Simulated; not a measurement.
Ti5Ge3 in space group P6_3/mcm (No. 193; Ge on 6g, Ti on 4d, Ti on 6g), PBEsol (plane waves, PAW), all energies at zero smearing, with the estimated change up to a 700 eV cutoff added, with one set of potentials and settings (totals compare only within such a set). Cell of 16 atoms (6 Ge, 10 Ti): -50272.384 eV.

| element | reference phase | E (eV/atom) |
|---|---|---|
| Ge | Fd-3m, 2 atoms in the cell | -4253.4978 |
| Ti | P6/mmm, 3 atoms in the cell | -2473.9117 |

Formation energy per atom, worked out: (-50272.384 − 6×(-4253.4978) − 10×(-2473.9117))/16 = -0.767 eV/atom (-74 kJ per mol of atoms), at 0 K, without zero-point energy or fitted corrections.

Measured, for comparison: ΔH_f (eV/atom) -0.73 [room temperature; 298 K; as given in Amanda Wang, Ryan Kingsbury, Matthew McDermott et al., Scientific Reports (2021), doi:10.1038/s41598-021-94550-5] against -0.77. The calculation is for a static lattice.

The workflow started from an entry of the Crystallography Open Database (COD). Whether it is the stable phase at ambient conditions was not checked. The PBEsol relaxation kept the symmetry of its start; its stability against distortions is not shown here. The run is not spin-polarised. The references are the lowest solids computed at this level, not always the standard phases.

Potentials: the later of the program's two PAW sets.
